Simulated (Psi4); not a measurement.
**HBS (hydrogen boron sulfide): B3LYP/6-31G(d) (Cartesian functions)**

Aim: the vertical singlet–triplet gap of HBS (hydrogen boron sulfide) at B3LYP/6-31G* (Cartesian functions), from 2 runs. 

The calculation is run with Psi4 1.11.

**Experimental background.**

From NIST CCCBDB, for the gas: dipole moment 1.3 D.

The runs below are set against these values where they give the same quantity.

**1. The molecule**

HBS has 3 atoms, charge 0, and is taken as a singlet. SMILES: `B=S`. The shape is that of a PBE0-D4/def2-TZVP optimisation.

Bond lengths: B1–S2 1.598 Å, B1–H3 1.175 Å. Angles: S2–B1–H3 180.0°.

**2. The energy at B3LYP/6-31G(d) (Cartesian functions)**

Contents of bhs.dat:

```
memory 2.2 GB

molecule molecule1 {
  0 1
  B     -0.038660    -0.014560     0.134750
  S      0.399170     0.147640    -1.393290
  H     -0.360510    -0.133080     1.258530
  units angstrom
  symmetry c1
  no_reorient
  no_com
}

set {
  basis 6-31G*
  puream false
  e_convergence 1e-09
  d_convergence 1e-08
  scf_type pk
  dft_radial_points 99
  dft_spherical_points 590
}

E, wfn = energy("b3lyp", return_wfn=True)
print_variables()
```

Launch:

```bash
$ psi4 -i bhs.dat -o bhs.out -n 1
```

bhs.out:

```text
[...]
  Running in c1 symmetry.
[...]
  Nuclear repulsion =   31.801084826958359
[...]
  Multiplicity = 1
[...]
  Nalpha       = 11
  Nbeta        = 11
[...]
    Number of basis functions: 36
[...]
   @RKS iter   1:  -423.60170166041542   -3.09724e-01   7.67421e-03 ADIIS/DIIS
[...]
   @RKS iter   9:  -423.65381764314361    4.54747e-13   4.84716e-09 DIIS
[...]
    Orbital Energies [Eh]
    ---------------------
    Doubly Occupied:
       1A    -88.875981     2A     -7.941422     3A     -6.816853
       4A     -5.902348     5A     -5.901202     6A     -5.901202
       7A     -0.732395     8A     -0.484156     9A     -0.381468
      10A     -0.299846    11A     -0.299846
[...]
  @RKS Final Energy:  -423.65381764314361
   => Energetics <=
    Nuclear Repulsion Energy =             31.8010848269583590
    One-Electron Energy =                -646.5554524390315692
    Two-Electron Energy =                 215.3490630334620732
    DFT Exchange-Correlation Energy =     -24.2485130645324460
    Empirical Dispersion Energy =           0.0000000000000000
    VV10 Nonlocal Energy =                  0.0000000000000000
    Total Energy =                       -423.6538176431436113
[...]
 Multipole Moments:
 ------------------------------------------------------------------------------------
     Multipole            Electronic (a.u.)      Nuclear  (a.u.)        Total (a.u.)
 ------------------------------------------------------------------------------------
 L = 1.  Multiply by 2.5417464519 to convert [e a0] to [Debye]
 Dipole X            :        -11.1891295           11.0226024           -0.1665271
 Dipole Y            :         -4.1366445            4.0749298           -0.0617147
 Dipole Z            :         39.0566727          -38.4755042            0.5811685
 Magnitude           :                                                    0.6076980
[...]
```

It took 9.6 s on 1 thread of Intel Xeon at 2.50GHz (Skylake/Cascade Lake), shared host; peak memory 0.37 GiB.

**3. The triplet: energy and forces at UB3LYP/6-31G(d) (Cartesian functions)**

Contents of bhs.inp:

```
memory 2200 mb

molecule {
  0 3
  B     -0.038660    -0.014560     0.134750
  S      0.399170     0.147640    -1.393290
  H     -0.360510    -0.133080     1.258530
  symmetry c1
  no_reorient
  no_com
}

set {
  reference            uks
  puream               false
  e_convergence        1e-09
  d_convergence        1e-08
  scf_type             pk
  dft_radial_points    99
  dft_spherical_points 590
  maxiter              100
}

result, w = gradient('b3lyp/6-31G*', return_wfn=True)
oeprop(w, 'WIBERG_LOWDIN_INDICES', 'QUADRUPOLE', 'MULLIKEN_CHARGES', title='B3LYP')
```

Launch:

```bash
$ psi4 -i bhs.inp -o bhs.out -n 1
```

bhs.out:

```text
[...]
  Running in c1 symmetry.
[...]
  Nuclear repulsion =   31.801084826958359
[...]
  Multiplicity = 3
[...]
  Nalpha       = 12
  Nbeta        = 10
[...]
    Number of basis functions: 36
[...]
   @UKS iter   1:  -423.42733188341077   -1.35355e-01   7.45171e-03 ADIIS/DIIS
[...]
   @UKS iter  11:  -423.48048875011176   -1.64846e-12   3.73011e-09 DIIS
[...]
   @S^2 Observed:                2.006243257E+00
[...]
  @UKS Final Energy:  -423.48048875011176
   => Energetics <=
    Nuclear Repulsion Energy =             31.8010848269583590
    One-Electron Energy =                -645.8077754643284152
    Two-Electron Energy =                 214.7990581004989110
    DFT Exchange-Correlation Energy =     -24.2728562132405585
    Empirical Dispersion Energy =           0.0000000000000000
    VV10 Nonlocal Energy =                  0.0000000000000000
    Total Energy =                       -423.4804887501117605
[...]
  -Total Gradient:
     Atom            X                  Y                   Z
    ------   -----------------  -----------------  -----------------
       1        0.037386237018     0.013908887501    -0.130436880761
       2       -0.036775417174    -0.013649381900     0.128329013731
       3       -0.000611130947    -0.000259633463     0.002108943725
[...]
 Multipole Moments:
 ------------------------------------------------------------------------------------
     Multipole            Electronic (a.u.)      Nuclear  (a.u.)        Total (a.u.)
 ------------------------------------------------------------------------------------
 L = 1.  Multiply by 2.5417464519 to convert [e a0] to [Debye]
 Dipole X            :        -10.9851050           11.0226024            0.0374974
 Dipole Y            :         -4.0607670            4.0749298            0.0141628
 Dipole Z            :         38.3448325          -38.4755042           -0.1306717
 Magnitude           :                                                    0.1366811
 L = 2.  Multiply by 1.3450342976 to convert [e a0^2] to [Debye ang]
 Quadrupole XX       :        -23.8348983            9.5948350          -14.2400632
 Quadrupole XY       :         -3.5616763            3.5486616           -0.0130146
[...]
  Mulliken Charges: (a.u.)
   Center  Symbol    Alpha    Beta     Spin     Total
       1     B     3.09446  2.01149  1.08298 -0.10595
       2     S     8.46968  7.47400  0.99568  0.05633
       3     H     0.43586  0.51452 -0.07866  0.04962
   Total alpha = 12.00000, Total beta = 10.00000, Total charge = -0.00000
  Wiberg Bond Indices using Orthogonal Lowdin Orbitals:
  Total Bond Index:
  Irrep: 1 Size: 3 x 3
[...]
```

Run time: 18 s. Hardware: 1 thread of Intel Xeon at 2.50GHz (Skylake/Cascade Lake), shared host; peak memory 0.38 GiB.

**4. Results**

Level: B3LYP/6-31G* (Cartesian functions).

| quantity | value |
| --- | --- |
| singlet: total energy | -423.65382 Eh |
| singlet: dipole moment | 1.54 D |
| singlet: HOMO energy | -8.16 eV |
| singlet: LUMO energy | -1.09 eV |
| singlet: HOMO–LUMO gap | 7.07 eV |
| triplet: total energy | -423.48049 Eh |
| triplet: dipole moment | 0.35 D |
| triplet: HOMO energy (highest over α and β) | -3.58 eV |
| triplet: ⟨S²⟩ | 2.006 |
| triplet: largest force on an atom | 7.014 eV/Å |
| vertical energy of the triplet above the singlet | 4.717 eV |

At this shape the triplet lies 4.72 eV (455 kJ/mol) above the singlet. At B3LYP/6-31G*: The measured dipole moment is 1.30 D (NIST CCCBDB); the computed value is 0.24 D (19 %) too high. Mulliken charges (triplet) run from -0.11 on B1 to +0.06 on S2.
